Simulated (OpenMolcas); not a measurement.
# A workflow on H2CO (formaldehyde)

Wanted: the energy (UHF/STO-3G), then the energy (CASSCF(4,4)/STO-3G), then the energy (CASPT2(4,4)/STO-3G), then a single-point energy (SC-NEVPT2(4,4)/STO-3G), then a single-point energy (MRCI(4,4)/STO-3G) of H2CO (formaldehyde). 

Program for the calculation: OpenMolcas 26.06.

3 further runs of the same task are left out: 3 that didn't finish.

**Experimental background.**

Formaldehyde is a planar molecule in its electronic ground state, X̃ ¹A₁. The ground-state rotational constants from earlier work, based on microwave frequencies and combination differences, are A″ = 281970.572 ± 0.024 MHz, B″ = 38836.0455 ± 0.0013 MHz and C″ = 34002.2034 ± 0.0012 MHz, as quoted in [1]. A fit to the Doppler-limited ultraviolet 2₀¹4₀³ band of the vapour at 293 K and 50 Pa gives 281970.85 ± 0.27, 38836.53 ± 0.27 and 34002.67 ± 0.16 MHz [1]. The two sets differ by less than 0.5 MHz, though for C″ this is about three times the fit uncertainty; the earlier set is the more precise. All these constants include zero-point motion. Those of the equilibrium structure are higher, by roughly 1 % for A and less for B and C.

The near-ultraviolet absorption leads to the Ã ¹A₂ state, which is pyramidal at equilibrium. Laser absorption at 293 K places the origin of the 2₀¹4₀³ band at 30340.08 cm⁻¹ and that of the 2₀²4₀¹ band at 919120592 ± 48 MHz, where the uncertainty is that of the fit only and the absolute accuracy is about 600 MHz [1]. Both upper levels carry quanta of C=O stretching and out-of-plane bending, so neither origin is a vertical or a 0–0 excitation energy. The upper-state constants A′, B′ and C′ are 246402.8 ± 4.0, 33158.0 ± 1.9 and 30268.8 ± 2.3 MHz for the level 2¹4³, and 259111.6 ± 4.3, 32952.3 ± 3.3 and 29764.4 ± 3.9 MHz for 2²4¹ [1]. Data at the high-wavenumber end were excluded from the 2₀¹4₀³ fit because line positions there were strongly perturbed [1].

Dual-comb spectroscopy of the vapour, at a resolution of 50 GHz, identified individual rovibronic transitions at 873.8, 874.6 and 875.4 THz (each ± 0.1 THz) in the 4₀³ band, and at 884.5 ± 0.2, 885.3 ± 0.2 and 886.2 ± 0.1 THz in the 2₀¹4₀¹ band [2]. These are not band maxima.

Photoionization of the gas, made by pyrolysis of paraformaldehyde, gives an appearance energy of 10.88 ± 0.04 eV for H₂CO⁺, from a linear extrapolation at threshold [3]. The source finds it in excellent agreement with the literature ionization energy [3].

The vibrational frequencies come from molecules in cold solids. In an argon matrix at 11 K, formaldehyde from irradiated methanol ice has its C=O stretch at 1742.1 cm⁻¹ and its CH₂ scissoring mode at 1499.1 cm⁻¹ [5]. Formaldehyde ice at 15 K absorbs near 1727 cm⁻¹ and at 1499 and 1253 cm⁻¹ [4]; the last band is probably the CH₂ rock. Formaldehyde formed from OCS and hydrogen atoms on amorphous water ice at 10 K has bands at 1720 and 1500 cm⁻¹ [6]. The C=O stretch is thus 15 to 22 cm⁻¹ lower in the ices than in argon, presumably through stronger intermolecular interactions, while the scissoring mode hardly moves. For the C=O stretch, the argon value is the closest of these to the free molecule. Harmonic frequencies for both modes lie higher than the observed fundamentals, by roughly 30 cm⁻¹, because of anharmonicity.

Sources

[1] "Spectroscopy of formaldehyde in the 30140-30790cm^-1 range" (2008, arXiv:0804.0207)
[2] "Broadband near-ultraviolet dual comb spectroscopy" (2023, arXiv:2312.07038)
[3] "Experimental Characterization of the Isomer-Selective Generation of the Astrochemically Relevant Hydroxymethylene Radical Cation (HCOH•+/DCOH•+)" (2024, doi:10.1021/acs.jpclett.4c02374)
[4] "H-atom addition and abstraction reactions in mixed CO, H2CO and CH3OH ices: an extended view on complex organic molecule formation" (2016, arXiv:1606.01049)
[5] "VIZSLA -- Versatile Ice Zigzag Sublimation Setup for Laboratory Astrochemistry" (2021, arXiv:2107.00445)
[6] "Successive H-atom addition to solid OCS on compact amorphous solid water" (2021, arXiv:2109.02296)

The runs below aren't set against these values.

## Step 1: The system as given

H2CO has 4 atoms, charge 0, and is taken as a singlet. As SMILES, `C=O`. The C1–O2 distance was set to 2.092 Å, away from the relaxed value. At this shape a bond of the SMILES string is far longer than usual.

Bond lengths: C1–H3 1.109 Å, C1–H4 1.109 Å. Angles: H3–C1–H4 116.0°. A long bond or contact: C1–O2 2.092 Å.

## Step 2: A single-point energy at UHF/STO-3G (run 1)

File step1.inp:

```
* CH2O Hartree-Fock

&GATEWAY
  BasLib
  $CurrDir
  Coord
  4
  angstrom
  C       -0.523906      -0.412154      -0.606756
  O        0.692000       0.544400       0.801300
  H       -1.065906       0.149746      -1.393956
  H       -0.665406      -1.511854      -0.610956
  Basis
  STO-3G
  Group
  NoSym

&SEWARD

&SCF
  UHF
  Scramble
  0.25
  PrOrbitals
  1 1
```

The basis set STO-3G is read from a file made from the Basis Set Exchange's data (not shown).

The run is started by

```sh
$ export MOLCAS_MEM=1860
$ pymolcas step1.inp > step1.log
```

The program printed:

```text
--- Start Module: gateway ---
[...]
--- Stop Module: gateway /rc=_RC_ALL_IS_WELL_ ---
--- Start Module: seward ---
[...]
      Basis functions           12
--- Stop Module: seward /rc=_RC_ALL_IS_WELL_ ---
--- Start Module: scf ---
[...]
       Convergence after 113 Iterations
[...]
::    Total SCF energy                               -112.1573832598
[...]
      Total spin, S                                     0.8979631268
[...]
      Total electronic charge=   16.000000
      Total            charge=   -0.000000
[...]
      Dipole Moment (debye):
      Origin of the operator (angstrom)=    0.1012    0.0796    0.1171
                   X= -2.9473E-01               Y= -3.2641E-01               Z= -5.4194E-01           Total=  6.9793E-01
      Quadrupole Moment (debye*angstrom):
[...]
--- Stop Module: scf /rc=_RC_ALL_IS_WELL_ ---
[...]
```

Wall time 4.2 s (1 thread of Arm Neoverse V1, shared host); peak memory 0.37 GiB.

## Step 3: The energy at CASSCF(4,4)/STO-3G (run 2)

File step2.inp:

```
* CH2O CASSCF
>>> EXPORT MOLCAS_PRINT=2

&GATEWAY
 BasLib
 $CurrDir
 Coord
 4
 angstrom
 C       -0.523906      -0.412154      -0.606756
 O        0.692000       0.544400       0.801300
 H       -1.065906       0.149746      -1.393956
 H       -0.665406      -1.511854      -0.610956
 Basis
 STO-3G
 Group
 NoSym

&SEWARD

&RASSCF
 FileOrb
 $CurrDir/step1.UnaOrb
 Spin
 1
 Nactel
 4 0 0
 Inactive
 6
 Ras2
 4
 OrbListing
 Nothing
```

The basis set STO-3G is read from a file made from the Basis Set Exchange's data (not shown).

The run is started by

```sh
$ export MOLCAS_MEM=1860
$ pymolcas step2.inp > step2.log
```

The program printed:

```text
--- Start Module: gateway ---
[...]
--- Stop Module: gateway /rc=_RC_ALL_IS_WELL_ ---
--- Start Module: seward ---
[...]
      Basis functions           12
--- Stop Module: seward /rc=_RC_ALL_IS_WELL_ ---
--- Start Module: rasscf ---
[...]
      Number of active orbitals                  4
[...]
      Spin quantum number                      0.0
[...]
      Active orbitals                            4
[...]
      Number of CSFs                            20
[...]
      Number of root(s) required                 1
[...]
      Convergence after  9 iterations
[...]
      printout of CI-coefficients larger than  0.05 for root  1
      energy=    -112.267666
      conf/sym  1111     Coeff  Weight
             1  2200  -0.68543 0.46982
             6  2020   0.52070 0.27113
            10  udud   0.31875 0.10160
            14  0202   0.27588 0.07611
            15  uudd  -0.12299 0.01513
            20  0022  -0.25520 0.06513
      Natural orbitals and occupation numbers for root  1
      sym 1:   1.599740   1.209299   0.790253   0.400708
      ************************************************************************************************************************
      *                                                    Final results                                                     *
[...]
::    RASSCF root number  1 Total energy:   -112.26766595
[...]
      Total electronic charge=   16.000000
      Total            charge=   -0.000000
[...]
      Dipole Moment (debye):
      Origin of the operator (angstrom)=    0.1012    0.0796    0.1171
                   X= -2.7091E-01               Y= -2.1310E-01               Z= -3.1370E-01           Total=  4.6607E-01
      Quadrupole Moment (debye*angstrom):
[...]
--- Stop Module: rasscf /rc=_RC_ALL_IS_WELL_ ---
[...]
```

Wall time 1.7 s (1 thread of Arm Neoverse V1, shared host); peak memory 0.37 GiB.

## Step 4: The energy at CASPT2(4,4)/STO-3G (run 3)

File step3.input:

```
&GATEWAY
BASLIB=$CurrDir
COORD
4
angstrom
C       -0.523906      -0.412154      -0.606756
O        0.692000       0.544400       0.801300
H       -1.065906       0.149746      -1.393956
H       -0.665406      -1.511854      -0.610956
BASIS=STO-3G
GROUP=NoSym
&SEWARD
&RASSCF
FILEORB=$CurrDir/step2.RasOrb
SPIN=1
NACTEL=4 0 0
INACTIVE=6
RAS2=4
ORBLISTING=Nothing
&CASPT2
IMAGINARY=0.1
FROZEN=2
```

The basis set STO-3G is read from a file made from the Basis Set Exchange's data (not shown).

The run is started by

```sh
$ export MOLCAS_MEM=1860
$ pymolcas step3.input > step3.log
```

The program printed:

```text
--- Start Module: gateway ---
[...]
--- Stop Module: gateway /rc=_RC_ALL_IS_WELL_ ---
[...]
      Basis functions           12
[...]
--- Start Module: rasscf ---
[...]
      Number of active orbitals                  4
[...]
      Spin quantum number                      0.0
[...]
      Active orbitals                            4
[...]
      Number of CSFs                            20
[...]
      Number of root(s) required                 1
[...]
      Convergence after  4 iterations
[...]
      printout of CI-coefficients larger than  0.05 for root  1
      energy=    -112.267666
      conf/sym  1111     Coeff  Weight
             1  2200  -0.68543 0.46982
             6  2020   0.52070 0.27113
            10  udud   0.31875 0.10160
            14  0202   0.27588 0.07611
            15  uudd  -0.12299 0.01513
            20  0022  -0.25520 0.06513
      Natural orbitals and occupation numbers for root  1
      sym 1:   1.599741   1.209299   0.790253   0.400707
      ************************************************************************************************************************
      *                                                    Final results                                                     *
[...]
::    RASSCF root number  1 Total energy:   -112.26766596
[...]
      Total electronic charge=   16.000000
      Total            charge=   -0.000000
[...]
      Dipole Moment (debye):
      Origin of the operator (angstrom)=    0.1012    0.0796    0.1171
                   X= -2.7091E-01               Y= -2.1310E-01               Z= -3.1370E-01           Total=  4.6606E-01
      Quadrupole Moment (debye*angstrom):
[...]
--- Stop Module: rasscf /rc=_RC_ALL_IS_WELL_ ---
--- Start Module: caspt2 ---
[...]
 ###    WARNING: User changed nr of frozen orbitals.                         ###
 ###############################################################################
[...]
      E2 (Variational):          -0.0311886873
      Total energy:            -112.2988546423
[...]
      Reference weight:           0.98627
[...]
::    CASPT2 Root  1     Total energy:   -112.29885464
[...]
--- Stop Module: caspt2 /rc=_RC_ALL_IS_WELL_ ---
[...]
```

It took 1.8 s on 1 thread of Arm Neoverse V1, shared host; peak memory 0.37 GiB.

## Step 5: A single-point energy at SC-NEVPT2(4,4)/STO-3G (run 4)

File step4.inp:

```
>>> EXPORT MOLCAS_PRINT=2

&GATEWAY
 BasLib=$CurrDir
 Coord
 4
 angstrom
 C       -0.523906      -0.412154      -0.606756
 O        0.692000       0.544400       0.801300
 H       -1.065906       0.149746      -1.393956
 H       -0.665406      -1.511854      -0.610956
 Basis=STO-3G
 Group=NoSym

&SEWARD

&RASSCF
 FileOrb=$CurrDir/step2.RasOrb
 Spin=1
 Nactel=4 0 0
 Inactive=6
 Ras2=4
 OrbListing=Nothing

&CASPT2
 SC-NEVPT2
 Frozen=2
```

The basis set STO-3G is read from a file made from the Basis Set Exchange's data (not shown).

The run is started by

```sh
$ export MOLCAS_MEM=1860
$ pymolcas step4.inp > step4.log
```

The program printed:

```text
--- Start Module: gateway ---
[...]
--- Stop Module: gateway /rc=_RC_ALL_IS_WELL_ ---
[...]
      Basis functions           12
[...]
--- Start Module: rasscf ---
[...]
      Number of active orbitals                  4
[...]
      Spin quantum number                      0.0
[...]
      Active orbitals                            4
[...]
      Number of CSFs                            20
[...]
      Number of root(s) required                 1
[...]
      Convergence after  4 iterations
[...]
      printout of CI-coefficients larger than  0.05 for root  1
      energy=    -112.267666
      conf/sym  1111     Coeff  Weight
             1  2200  -0.68543 0.46982
             6  2020   0.52070 0.27113
            10  udud   0.31875 0.10160
            14  0202   0.27588 0.07611
            15  uudd  -0.12299 0.01513
            20  0022  -0.25520 0.06513
      Natural orbitals and occupation numbers for root  1
      sym 1:   1.599741   1.209299   0.790253   0.400707
      ************************************************************************************************************************
      *                                                    Final results                                                     *
[...]
::    RASSCF root number  1 Total energy:   -112.26766596
[...]
      Total electronic charge=   16.000000
      Total            charge=   -0.000000
[...]
      Dipole Moment (debye):
      Origin of the operator (angstrom)=    0.1012    0.0796    0.1171
                   X= -2.7091E-01               Y= -2.1310E-01               Z= -3.1370E-01           Total=  4.6606E-01
      Quadrupole Moment (debye*angstrom):
[...]
--- Stop Module: rasscf /rc=_RC_ALL_IS_WELL_ ---
--- Start Module: caspt2 ---
[...]
 ###    WARNING: User changed nr of frozen orbitals.                         ###
 ###############################################################################
[...]
      E2 (Variational):          -0.0302174894
[...]
      E2 (Variational):          -0.0300730796
      Total energy:            -112.2977390347
[...]
      Reference weight:           0.98734
[...]
::    SC-NEVPT2 Root  1     Total energy:   -112.29773903
[...]
--- Stop Module: caspt2 /rc=_RC_ALL_IS_WELL_ ---
[...]
```

It took 1.7 s on 1 thread of Arm Neoverse V1, shared host; peak memory 0.37 GiB.

## Step 6: The energy at MRCI(4,4)/STO-3G (run 5)

File step5.inp:

```
* CH2O MRCI
&GATEWAY
BasLib
$CurrDir
Coord
4
angstrom
C       -0.523906      -0.412154      -0.606756
O        0.692000       0.544400       0.801300
H       -1.065906       0.149746      -1.393956
H       -0.665406      -1.511854      -0.610956
Basis
STO-3G
Group
NoSym
&SEWARD
&RASSCF
FileOrb
$CurrDir/step2.RasOrb
Spin
1
Nactel
4 0 0
Inactive
6
Ras2
4
OrbListing
Nothing
&MOTRA
LumOrb
Frozen
2
&GUGA
Electrons
12
Spin
1
Inactive
4
Active
4
CIAll
1
&MRCI
SDCI
```

The basis set STO-3G is read from a file made from the Basis Set Exchange's data (not shown).

The run is started by

```sh
$ export MOLCAS_MEM=1860
$ pymolcas step5.inp > step5.log
```

The program printed:

```text
--- Start Module: gateway ---
[...]
--- Stop Module: gateway /rc=_RC_ALL_IS_WELL_ ---
[...]
      Basis functions           12
[...]
      Number of active orbitals                  4
[...]
      Spin quantum number                      0.0
[...]
      Active orbitals                            4
[...]
      Number of CSFs                            20
[...]
      Number of root(s) required                 1
[...]
      Convergence after  4 iterations
[...]
      printout of CI-coefficients larger than  0.05 for root  1
      energy=    -112.267666
      conf/sym  1111     Coeff  Weight
             1  2200  -0.68543 0.46982
             6  2020   0.52070 0.27113
            10  udud   0.31875 0.10160
            14  0202   0.27588 0.07611
            15  uudd  -0.12299 0.01513
            20  0022  -0.25520 0.06513
      Natural orbitals and occupation numbers for root  1
      sym 1:   1.599741   1.209299   0.790253   0.400707
      ************************************************************************************************************************
      *                                                    Final results                                                     *
[...]
::    RASSCF root number  1 Total energy:   -112.26766596
[...]
      Dipole Moment (debye):
      Origin of the operator (angstrom)=    0.1012    0.0796    0.1171
                   X= -2.7091E-01               Y= -2.1310E-01               Z= -3.1370E-01           Total=  4.6606E-01
      Quadrupole Moment (debye*angstrom):
[...]
      *** WARNING: Default frozen orbitals is overwritten by user input.
      *** Default values:   2
[...]
--- Start Module: guga ---
[...]
--- Stop Module: guga /rc=_RC_ALL_IS_WELL_ ---
--- Start Module: mrci ---
[...]
       (But an ACPF correction will be computed)
       USE THE DEFAULT ACPF G-VALUE GFAC=  0.16666666666666666
[...]
                      CI ENERGY:  -112.31346784
[...]
                ACPF CORRECTION:    -0.00121212
[...]
      Total electronic charge=   16.000000
      Total            charge=    0.000000
[...]
     ACPF CORRECTION:     -0.00121212
[...]
  CI State   1     Total energy:   -112.31346784     QDav:     -0.00146229     QACPF:     -0.00121212
[...]
--- Stop Module: mrci /rc=_RC_ALL_IS_WELL_ ---
[...]
```

Wall time 2.1 s (1 thread of Arm Neoverse V1, shared host); peak memory 0.37 GiB.

## Step 7: What came out

| quantity | value |
| --- | --- |
| run 1, UHF/STO-3G: total energy | -112.15738 Eh |
| run 1, UHF/STO-3G: dipole moment | 0.70 D |
| run 1, UHF/STO-3G: HOMO energy | -8.72 eV |
| run 1, UHF/STO-3G: LUMO energy | 6.89 eV |
| run 1, UHF/STO-3G: HOMO–LUMO gap | 15.61 eV |
| run 1, UHF/STO-3G: ⟨S²⟩ | 1.704 |
| run 2, CASSCF(4,4)/STO-3G: total energy | -112.26767 Eh |
| run 2, CASSCF(4,4)/STO-3G: dipole moment (CASSCF density) | 0.47 D |
| run 3, CASPT2(4,4)/STO-3G: total energy | -112.29885 Eh |
| run 3, CASPT2(4,4)/STO-3G: dipole moment (CASSCF density) | 0.47 D |
| run 4, SC-NEVPT2(4,4)/STO-3G: total energy | -112.29774 Eh |
| run 4, SC-NEVPT2(4,4)/STO-3G: dipole moment (CASSCF density) | 0.47 D |
| run 5, MRCI(4,4)/STO-3G: total energy | -112.31347 Eh |
| run 5, MRCI(4,4)/STO-3G: dipole moment (CASSCF density) | 0.47 D |

⟨S²⟩ (run 1, UHF/STO-3G) is 1.70 where a pure singlet has 0.00: the reference is spin-contaminated. Mulliken charges (run 4, SC-NEVPT2(4,4)/STO-3G) of the CASSCF density run from -0.09 on C1 to +0.05 on H3.
